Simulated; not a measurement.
### Question
Au (fcc (Cu type), Fm-3m) is relaxed with plane-wave PAW PBEsol. What lattice parameters of the conventional cell result?

### Answer
a = 4.082 Å.

Measured, for comparison: a (Å) 4.062 [static lattice; 0 K; as given in Daniel Mejia-Rodriguez, S. B. Trickey, Physical review. B. (2018), arXiv:1807.09216] against 4.082. The calculation is for a static lattice.

Symmetry was held in the PBEsol relaxation; phonons on a q-mesh show no instability. Scalar-relativistic: spin–orbit coupling is off unless named, which matters more the heavier the elements.

Potentials: the earlier of the program's two PAW sets. The files were generated under PBE; for other functionals the program regenerates the frozen cores, and for LDA and PBEsol the local potential too.
